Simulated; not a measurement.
# B₂ (quintet): one geometry, many settings

What do other methods and options give for B₂ (quintet) at this geometry, and how long do they take?

The runs use an electronic-structure code, Gaussian basis; the settings change from run to run.

17 further runs of the same task are left out: 3 for a known fault of the program, 5 that didn't finish, 9 set aside as unsound or not needed.

**1. The geometry**

The geometry is a PBE0/def2-TZVP stationary point (not a proven minimum) of the parent state, kept for this charge and spin.

2 atoms, charge 0, spin multiplicity 5.

Atoms are counted from 1 here; the program's logs count them from 0.

Bond lengths: B1–B2 1.562 Å.

**2. BCCD on ROHF/cc-pVDZ**

in.yaml reads:

```yaml
crystal:
  periodic: [false, false, false]
  atoms:
    - {symbol: B, position_ang: [0.000000, 0.000000, 0.000000]}
    - {symbol: B, position_ang: [0.000000, 0.000000, 1.561787]}
basis:
  gaussian: {orbitals: cc-pVDZ}
magnetization: {spin_polarized: false, initial_magnetization: 4}
correlation: {method: bccd, electrons: outside_noble_gas}
scf: {lower_state_search: light}
```

The run is started by

```
dft run in.yaml --threads 1 --pin off --events-out ev --progress --plain --max-ram 2393MiB
```

What it wrote:

```text
Functional definition: HF
  name "HF"
  cite "Fock, Z. Phys. 61, 126 (1930) doi:10.1007/BF01340294"
  parent pbe
  exchange = exact_x
  correlation = 0
266 factors; integrals over basis functions are off by at most 1.4e-3 eV
mean field evaluation 1: about -1336.7984 eV, gradient 8.3e0 eV
mean field evaluation 2: about -1336.8026 eV, gradient 8.3e0 eV
mean field evaluation 4: about -1337.7799 eV, gradient 7.5e-1 eV
mean field evaluation 8: about -1337.7907 eV, gradient 5.8e-4 eV
mean field evaluation 16: about -1337.7907 eV, gradient 2.4e-6 eV
mean field evaluation 32: about -1334.1889 eV, gradient 7.5e-4 eV
mean field -1337.79066010 eV, -49.1628999715 hartree, gradient 2.4e-6 eV, S^2 6.000000; 0 other end points of the search recorded, 0 dependent functions left out
2 core orbitals not correlated: weight in the atoms' cores, before any rotation towards them, 1.000 or more for the frozen orbitals, at most 0.000 for the correlated occupied ones
reference -1337.79066010 eV, -49.1628999715 hartree; 5, 1 occupied and 21, 25 virtual orbitals, 266 factors
second order -2.08661443 eV of doubles, -0.00696807 eV of singles
cycle   1  -2.48052282 eV  change   -3.9e-1 eV  update   5.5e-2
cycle   2  -2.62705034 eV  change   -1.5e-1 eV  update   2.5e-2
cycle   3  -2.63733917 eV  change   -1.0e-2 eV  update   9.8e-3
cycle   4  -2.63795990 eV  change   -6.2e-4 eV  update   2.8e-3
cycle   5  -2.63707311 eV  change    8.9e-4 eV  update   6.8e-4
cycle   6  -2.63739401 eV  change   -3.2e-4 eV  update   1.6e-4
cycle   7  -2.63738422 eV  change    9.8e-6 eV  update   4.0e-5
cycle   8  -2.63736223 eV  change    2.2e-5 eV  update   1.0e-5
cycle   9  -2.63737065 eV  change   -8.4e-6 eV  update   2.7e-6
cycle  10  -2.63736860 eV  change    2.0e-6 eV  update   6.7e-7
Total energy: -1340.42802870 eV, -49.2598214799 hartree
```

Wall time 0.58 s (1 thread of Intel Xeon Platinum 8375C at 2.90GHz, shared host).

From the report: correlation -2.6374 eV; largest double amplitude 0.09.

**3. MRCISD+Q(4,5)/cc-pVDZ**

in.yaml: that of step 2 with these lines changed.

```diff
@@ -8,3 +8,2 @@
 magnetization: {spin_polarized: false, initial_magnetization: 4}
-correlation: {method: bccd, electrons: outside_noble_gas}
-scf: {lower_state_search: light}
+correlation: {method: fic_mrcisd_q, electrons: outside_noble_gas, active_space: {window: {electrons: 4, orbitals: 5}}}
```

Same command.

What it wrote, shortened:

```text
Functional definition: HF
  name "HF"
  cite "Fock, Z. Phys. 61, 126 (1930) doi:10.1007/BF01340294"
  parent pbe
[...]
266 factors; integrals over basis functions are off by at most 1.4e-3 eV
[...]
mean field -1337.79066010 eV, -49.1628999715 hartree, gradient 2.4e-6 eV, S^2 6.000000; 0 other end points of the search recorded, 0 dependent functions left out
reference -1337.79066010 eV, -49.1628999715 hartree; 7, 3 occupied and 21, 25 virtual orbitals, 266 factors
state -1337.79066010 eV, -49.1628999715 hartree
contracted CI cycle   1: correlation 0.00000000 eV, 0.0000000000 hartree, residual 1.06e1 eV
contracted CI cycle   2: correlation -2.47210227 eV, -0.0908480829 hartree, residual 1.66e0 eV
contracted CI cycle   3: correlation -2.56472936 eV, -0.0942520654 hartree, residual 5.86e-1 eV
contracted CI cycle   4: correlation -2.57520993 eV, -0.0946372193 hartree, residual 1.88e-1 eV
contracted CI cycle   5: correlation -2.57648206 eV, -0.0946839695 hartree, residual 6.36e-2 eV
contracted CI cycle   6: correlation -2.57659854 eV, -0.0946882498 hartree, residual 1.61e-2 eV
contracted CI cycle   7: correlation -2.57660537 eV, -0.0946885010 hartree, residual 4.03e-3 eV
contracted CI cycle   8: correlation -2.57660581 eV, -0.0946885171 hartree, residual 1.03e-3 eV
contracted CI cycle   9: correlation -2.57660584 eV, -0.0946885181 hartree, residual 2.70e-4 eV
state -1337.79066010 eV, -49.1628999715 hartree; corrected -1340.56707286 eV, -49.2649312588 hartree
WARN: 1 active orbitals are nearly empty or full. The corrections depend on them more than the energy does, and are more stable in an active space without them
Total energy: -1340.56707286 eV, -49.2649312588 hartree
```

It took 0.76 s on 1 thread of Intel Xeon Platinum 8375C at 2.90GHz, shared host.

From the report: 1 determinant; active occupations 1.00, 1.00, 1.00, 1.00, 0.00. The report marks this result as in doubt.

**4. CASSCF(4,6)/6-31G***

in.yaml reads:

```yaml
crystal:
  periodic: [false, false, false]
  atoms:
    - {symbol: B, position_ang: [0.000000, 0.000000, 0.000000]}
    - {symbol: B, position_ang: [0.000000, 0.000000, 1.561787]}
basis:
  gaussian: {orbitals: "6-31G*"}
magnetization: {spin_polarized: false, initial_magnetization: 4}
correlation: {active_space: {window: {electrons: 4, orbitals: 6}}}
scf: {lower_state_search: off}
```

Launched as before.

What it wrote:

```text
Functional definition: HF
  name "HF"
  cite "Fock, Z. Phys. 61, 126 (1930) doi:10.1007/BF01340294"
  parent pbe
  exchange = exact_x
  correlation = 0
these checks for a lower state are left out or cut short: stability, starts, cluster_reference, orbital_swaps, neighbouring_geometries, increment
280 factors; integrals over basis functions are off by at most 1.7e-3 eV
mean field evaluation 1: about -1336.6435 eV, gradient 8.4e0 eV
mean field evaluation 2: about -1336.6498 eV, gradient 8.4e0 eV
mean field evaluation 4: about -1337.5774 eV, gradient 7.0e-1 eV
mean field evaluation 8: about -1337.5866 eV, gradient 9.8e-4 eV
mean field -1337.58657435 eV, -49.1553999587 hartree, gradient 6.5e-6 eV, S^2 6.000000; 0 other end points of the search recorded, 0 dependent functions left out
reference -1337.58657435 eV, -49.1553999587 hartree; 7, 3 occupied and 23, 27 virtual orbitals, 280 factors
state -1337.93104951 eV, -49.1680591871 hartree
Total energy: -1337.93104951 eV, -49.1680591871 hartree
Checks for a lower state left out: stability, starts, cluster_reference, orbital_swaps, neighbouring_geometries, increment
```

Wall time 0.16 s (1 thread of Intel Xeon Platinum 8375C at 2.90GHz, shared host).

From the report: 15 determinants; active occupations 1.00, 1.00, 0.97, 0.97, 0.03, 0.03.

**5. NEVPT2(4,8)/def2-SVPD**

in.yaml reads:

```yaml
crystal:
  periodic: [false, false, false]
  atoms:
    - {symbol: B, position_ang: [0.000000, 0.000000, 0.000000]}
    - {symbol: B, position_ang: [0.000000, 0.000000, 1.561787]}
basis:
  gaussian: {orbitals: def2-SVPD}
magnetization: {spin_polarized: false, initial_magnetization: 4}
correlation: {method: sc_nevpt2, electrons: valence, active_space: {window: {electrons: 4, orbitals: 8}, states: [{multiplicity: 5, weights: [1, 1, 0.5, 1]}], root: 2}}
```

Same command.

What it wrote, shortened:

```text
Functional definition: HF
  name "HF"
  cite "Fock, Z. Phys. 61, 126 (1930) doi:10.1007/BF01340294"
  parent pbe
[...]
681 factors; integrals over basis functions are off by at most 1.6e-7 eV
[...]
mean field -1336.57097366 eV, -49.1180773218 hartree, gradient 4.9e-6 eV, S^2 6.000000; 0 other end points of the search recorded, 0 dependent functions left out
reference -1336.57097366 eV, -49.1180773218 hartree; 7, 3 occupied and 33, 37 virtual orbitals, 681 factors
state -1336.93972609 eV, -49.1316287234 hartree
state -1333.06660646 eV, -48.9892942025 hartree
state -1333.05669856 eV, -48.9889300937 hartree
state -1332.89785195 eV, -48.9830925884 hartree
state -1336.93972609 eV, -49.1316287234 hartree; corrected -1338.89533183 eV, -49.2034959089 hartree
state -1333.06660646 eV, -48.9892942025 hartree; corrected -1334.71878531 eV, -49.0500106554 hartree
state -1333.05669856 eV, -48.9889300937 hartree; corrected -1334.72110337 eV, -49.0500958425 hartree
state -1332.89785195 eV, -48.9830925884 hartree; corrected -1334.58608164 eV, -49.0451338854 hartree
Total energy: -1334.72110337 eV, -49.0500958425 hartree
```

Wall time 7.5 s (1 thread of Intel Xeon Platinum 8375C at 2.90GHz, shared host).

From the report: 35 determinants; active occupations (of the averaged states) 1.00, 1.00, 0.64, 0.63, 0.37, 0.36, 0.00, 0.00.

**6. BCCD(T)/cc-pVTZ-DK**

in.yaml reads:

```yaml
crystal:
  periodic: [false, false, false]
  atoms:
    - {symbol: B, position_ang: [0.000000, 0.000000, 0.000000]}
    - {symbol: B, position_ang: [0.000000, 0.000000, 1.561787]}
basis:
  gaussian: {orbitals: cc-pVTZ-DK}
magnetization: {spin_polarized: true, initial_magnetization: 4}
hamiltonian: {xc: {name: PBE}}
correlation: {method: bccd_t, electrons: outside_noble_gas, diis_vectors: 12}
scf: {lower_state_search: light}
```

Same command.

What it wrote, shortened:

```text
Functional definition: PBE
  name "PBE"
  cite "Perdew, Burke & Ernzerhof, Phys. Rev. Lett. 77, 3865 (1996) doi:10.1103/PhysRevLett.77.3865"
  parent pbe
[...]
360 factors; integrals over basis functions are off by at most 9.7e-4 eV
[...]
mean field -1343.13296642 eV, -49.3592261076 hartree, gradient 1.7e-6 eV, S^2 6.000666; 0 other end points of the search recorded, 0 dependent functions left out
2 core orbitals not correlated: weight in the atoms' cores, before any rotation towards them, 1.000 or more for the frozen orbitals, at most 0.000 for the correlated occupied ones
reference -1338.07380195 eV, -49.1733052427 hartree; 5, 1 occupied and 53, 57 virtual orbitals, 360 factors
second order -2.77163597 eV of doubles, -0.15011808 eV of singles
cycle   1  -3.18394947 eV  change   -2.6e-1 eV  update   4.5e-2
[...]
cycle   9  -3.30206880 eV  change    1.7e-7 eV  update   2.8e-6
perturbative correction -0.16096772 eV, -0.0059154547 hartree
Total energy: -1341.53683848 eV, -49.3005694878 hartree
Relativity: scalar
```

Wall time 2 s (1 thread of Intel Xeon Platinum 8375C at 2.90GHz, shared host).

From the report: ⟨S²⟩ of the determinant 6.001 (pure quintet: 6.00); correlation -3.4630 eV; largest double amplitude 0.08.

**7. BCCD/def2-mTZVP**

in.yaml reads:

```yaml
crystal:
  periodic: [false, false, false]
  atoms:
    - {symbol: B, position_ang: [0.000000, 0.000000, 0.000000]}
    - {symbol: B, position_ang: [0.000000, 0.000000, 1.561787]}
basis:
  gaussian: {orbitals: def2-mTZVP}
magnetization: {spin_polarized: true, initial_magnetization: 4}
hamiltonian: {xc: {name: B3LYP}}
correlation: {method: bccd, electrons: valence}
```

Launched as before.

What it wrote, shortened:

```text
Functional definition: B3LYP
  name "B3LYP"
  cite "Stephens, Devlin, Chabalowski & Frisch, J. Phys. Chem. 98, 11623 (1994) doi:10.1021/j100096a001"
  cite "Becke, Phys. Rev. A 38, 3098 (1988) doi:10.1103/PhysRevA.38.3098"
  cite "Lee, Yang & Parr, Phys. Rev. B 37, 785 (1988) doi:10.1103/PhysRevB.37.785"
  cite "Vosko, Wilk & Nusair, Can. J. Phys. 58, 1200 (1980) doi:10.1139/p80-159"
[...]
350 factors; integrals over basis functions are off by at most 8.1e-4 eV
[...]
mean field -1345.00630014 eV, -49.4280698522 hartree, gradient 5.4e-7 eV, S^2 6.001134; 0 other end points of the search recorded, 0 dependent functions left out
2 core orbitals not correlated: weight in the atoms' cores, before any rotation towards them, 1.000 or more for the frozen orbitals, at most 0.000 for the correlated occupied ones
reference -1337.74271476 eV, -49.1611380130 hartree; 5, 1 occupied and 31, 35 virtual orbitals, 350 factors
second order -2.32807430 eV of doubles, -0.12790898 eV of singles
cycle   1  -2.69783991 eV  change   -2.4e-1 eV  update   4.6e-2
[...]
cycle   9  -2.82083732 eV  change   -3.5e-7 eV  update   2.6e-6
Total energy: -1340.56355208 eV, -49.2648018724 hartree
```

Wall time 1.1 s (1 thread of Intel Xeon Platinum 8375C at 2.90GHz, shared host).

From the report: ⟨S²⟩ of the determinant 6.001 (pure quintet: 6.00); correlation -2.8208 eV; largest double amplitude 0.08.

**8. BCCD(T) on ROHF/def2-SVPD**

in.yaml reads:

```yaml
crystal:
  periodic: [false, false, false]
  atoms:
    - {symbol: B, position_ang: [0.000000, 0.000000, 0.000000]}
    - {symbol: B, position_ang: [0.000000, 0.000000, 1.561787]}
basis:
  gaussian: {orbitals: def2-SVPD, point_charges: [{charge: 1.00, position_ang: [4.904, 0.266, -0.199]}]}
magnetization: {spin_polarized: false, initial_magnetization: 4}
correlation: {method: bccd_t, electrons: outside_noble_gas}
```

The command is unchanged.

What it wrote, shortened:

```text
Functional definition: HF
  name "HF"
  cite "Fock, Z. Phys. 61, 126 (1930) doi:10.1007/BF01340294"
  parent pbe
[...]
400 factors; integrals over basis functions are off by at most 1.2e-3 eV
[...]
mean field -1336.62888960 eV, -49.1202056931 hartree, gradient 2.1e-6 eV, S^2 6.000000; 0 other end points of the search recorded, 0 dependent functions left out
2 core orbitals not correlated: weight in the atoms' cores, before any rotation towards them, 1.000 or more for the frozen orbitals, at most 0.000 for the correlated occupied ones
reference -1336.62888960 eV, -49.1202056931 hartree; 5, 1 occupied and 33, 37 virtual orbitals, 400 factors
second order -2.16751595 eV of doubles, -0.00722230 eV of singles
cycle   1  -2.55540721 eV  change   -3.8e-1 eV  update   5.5e-2
[...]
cycle  10  -2.71009498 eV  change   -5.1e-6 eV  update   7.3e-6
perturbative correction -0.11827423 eV, -0.0043464977 hartree
Total energy: -1339.45725881 eV, -49.2241463444 hartree
```

Run time: 0.91 s. Hardware: 1 thread of Intel Xeon Platinum 8375C at 2.90GHz, shared host.

From the report: correlation -2.8284 eV; largest double amplitude 0.07.

**9. NEVPT4(SD)(6,8)/cc-pVDZ**

in.yaml reads:

```yaml
crystal:
  periodic: [false, false, false]
  atoms:
    - {symbol: B, position_ang: [0.000000, 0.000000, 0.000000]}
    - {symbol: B, position_ang: [0.000000, 0.000000, 1.561787]}
basis:
  gaussian: {orbitals: cc-pVDZ, fitting: {mean_field: def2-universal-jkfit}}
magnetization: {spin_polarized: false, initial_magnetization: 4}
correlation: {method: fic_nevpt4_sd, electrons: outside_noble_gas, active_space: {window: {electrons: 6, orbitals: 8}}}
```

The command is unchanged.

What it wrote:

```text
Functional definition: HF
  name "HF"
  cite "Fock, Z. Phys. 61, 126 (1930) doi:10.1007/BF01340294"
  parent pbe
  exchange = exact_x
  correlation = 0
150 factors; integrals over basis functions are off by at most 3.9e-2 eV
mean field evaluation 1: about -1336.8018 eV, gradient 8.3e0 eV
mean field evaluation 2: about -1337.6779 eV, gradient 2.8e0 eV
mean field evaluation 4: about -1337.7889 eV, gradient 1.8e-1 eV
mean field -1337.78956165 eV, -49.1628596045 hartree, gradient 2.0e-6 eV, S^2 6.000000; 0 other end points of the search recorded, 0 dependent functions left out
reference -1337.78956165 eV, -49.1628596045 hartree; 7, 3 occupied and 21, 25 virtual orbitals, 150 factors
state -1339.12448131 eV, -49.2119169971 hartree
state -1339.12448131 eV, -49.2119169971 hartree; corrected -1340.53317662 eV, -49.2636855948 hartree
Total energy: -1340.53317662 eV, -49.2636855948 hartree
```

It took 1.5 s on 1 thread of Intel Xeon Platinum 8375C at 2.90GHz, shared host.

From the report: 60 determinants; active occupations 1.96, 1.00, 0.99, 0.98, 0.98, 0.03, 0.03, 0.02.

**10. CCSD(T) on UHF/6-31G**

in.yaml reads:

```yaml
crystal:
  periodic: [false, false, false]
  atoms:
    - {symbol: B, position_ang: [0.000000, 0.000000, 0.000000]}
    - {symbol: B, position_ang: [0.000000, 0.000000, 1.561787]}
basis:
  gaussian: {orbitals: 6-31G}
magnetization: {spin_polarized: true, initial_magnetization: 4}
correlation: {method: ccsd_t, electrons: all}
scf: {lower_state_search: off}
```

The command is unchanged.

What it wrote, shortened:

```text
Functional definition: HF
  name "HF"
  cite "Fock, Z. Phys. 61, 126 (1930) doi:10.1007/BF01340294"
  parent pbe
[...]
252 factors; integrals over basis functions are off by at most 1.6e-4 eV
[...]
mean field -1337.39775637 eV, -49.1484610260 hartree, gradient 3.9e-6 eV, S^2 6.000627; 0 other end points of the search recorded, 0 dependent functions left out
reference -1337.39775637 eV, -49.1484610260 hartree; 7, 3 occupied and 11, 15 virtual orbitals, 252 factors
second order -1.43368478 eV of doubles, -0.00000000 eV of singles
cycle   1  -1.72488219 eV  change   -2.9e-1 eV  update   5.3e-2
[...]
cycle   8  -1.90137279 eV  change    3.1e-6 eV  update   6.4e-6
perturbative correction -0.04583675 eV, -0.0016844694 hartree
Total energy: -1339.34496592 eV, -49.2200196568 hartree
Checks for a lower state left out: stability, starts, cluster_reference, orbital_swaps, neighbouring_geometries, increment
```

Wall time 0.3 s (1 thread of Intel Xeon Platinum 8375C at 2.90GHz, shared host).

From the report: ⟨S²⟩ of the determinant 6.001 (pure quintet: 6.00); correlation -1.9472 eV; T1 0.015; largest double amplitude 0.10.

**11. All runs side by side**

Where basis and cores are those of an earlier FCI/cc-pVDZ run (-1340.5741 eV), and the state is the same kind, the miss against it is given. † marks a result that the program doubts.

```csv
level,correlated,functions,energy (eV),from FCI (meV),time
BCCD on ROHF/cc-pVDZ,outside noble gas,28,-1340.4280,146.1,0.58 s
"MRCISD+Q(4,5)/cc-pVDZ †",outside noble gas,28,-1340.5671,7.0,0.76 s
"CASSCF(4,6)/6-31G*",,30,-1337.9310,,0.16 s
"NEVPT2(4,8)/def2-SVPD (excited root 2 of an average)",valence,40,-1334.7211,,7.5 s
BCCD(T)/cc-pVTZ-DK (on PBE orbitals),outside noble gas,60,-1341.5368,,2 s
BCCD/def2-mTZVP (on B3LYP orbitals),valence,38,-1340.5636,,1.1 s
BCCD(T) on ROHF/def2-SVPD (beside a point charge),outside noble gas,40,-1339.4573,,0.91 s
"NEVPT4(SD)(6,8)/cc-pVDZ",outside noble gas,28,-1340.5332,40.9,1.5 s
CCSD(T) on UHF/6-31G,all,18,-1339.3450,,0.3 s
```

**12. What came out**

| quantity | value |
| --- | --- |
| runs | 9 |
| quickest | CASSCF(4,6)/6-31G*, 0.16 s |
| slowest | NEVPT2(4,8)/def2-SVPD (excited root 2 of an average), 7.5 s |

**Reading.** Total energies in different bases, with other cores or another treatment of relativity can't be set against each other. NEVPT2(4,8)/def2-SVPD (excited root 2 of an average) took 47 times as long as CASSCF(4,6)/6-31G*; the jobs differ in more than the method. Among the correlated runs with a miss given, it spans +7 to +146 meV.
